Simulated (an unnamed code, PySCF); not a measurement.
PBE against other levels and measurement: zinc-blende CdS (metastable phase)

Programs: unnamed code, PySCF.

For which of these properties of zinc-blende CdS (metastable phase) does PBE miss the measurement, in which direction and by how much: lattice constant a, cohesive energy, band gap?

PBE is well off the measurement for the lattice constant a (+1.63 %); cohesive energy (-0.37 eV/atom, at least halved by PBEsol, r²SCAN); band gap (-1.33 eV).

| property | PBE | LDA | PBEsol | r²SCAN | reference | PBE less reference |
|---|---|---|---|---|---|---|
| equilibrium lattice constant a (Å) | 5.927 | 5.757 | 5.824 | 5.878 | 5.832* | +1.63 % |
| bulk modulus (GPa) | 53.4 | 68.0 | 61.4 | 60.5 | – | – |
| cohesive energy (eV/atom) | 2.50 | 3.33 | 2.92 | 2.82 | 2.87 | -0.37 eV/atom |
| band gap (eV), at the measured cell, all with SOC | 1.15 (direct) | 0.87 | 1.00 | 1.60 | 2.48 | -1.33 eV |
| zone-centre TO phonon frequency (cm⁻¹) | 216 | 244 | – | 228 | – | – |
| elastic constant C11 (GPa) | 66.6 | 81.7 | 74.4 | 72.8 | – | – |
| elastic constant C44 (GPa) | 25.8 | 27.8 | 26.3 | 25.8 | – | – |
| polycrystal shear modulus (GPa) | 17.5 | 18.6 | 17.6 | 17.1 | – | – |
| formation enthalpy (eV/atom) | -0.658 | -0.634 | -0.636 | -0.807 | – | – |

Where no measured value is used, PBE differs from r²SCAN by -11.7 % in the bulk modulus; from r²SCAN by -5.3 % in the zone-centre TO phonon frequency; from r²SCAN by -8.5 % in the elastic constant C11; from r²SCAN by 0.0 % in the elastic constant C44; from r²SCAN by +2.3 % in the Voigt–Reuss–Hill shear modulus; from r²SCAN by +0.149 eV/atom in the formation enthalpy.

A star marks values at room or unstated temperature without corrections; heat and zero-point motion as a rule enlarge cells and lower moduli and gaps.

Low-temperature values still hold zero-point motion unless their source removed it.

Called good within 0.10 eV/atom for the cohesive energy (and 5 % of it), 0.10 eV for the band gap (and a fifth of it).

Called well off beyond 0.25 eV/atom for the cohesive energy, 0.43 eV for the band gap (bounds picked here from the quality of each reference); against an uncorrected reference the lattice constant a is called beyond 0.5 % where a correction would as a rule widen the miss, else beyond 3 %.

Differences are worked out from the printed values.

The references are measured values: lattice constant a room temperature, cohesive energy corrected to a static lattice, band gap low temperature.

Unless a row names a cell, each level is at its own relaxed cell.

Density-functional gaps are differences of (generalised) Kohn–Sham levels.

The unnamed code's density-functional and Hartree–Fock values are scalar-relativistic unless marked +SOC, with PAW data made under PBE.

References as tabulated in arXiv:1206.3780; Albrecht et al. (1997), arXiv:cond-mat/9706128.
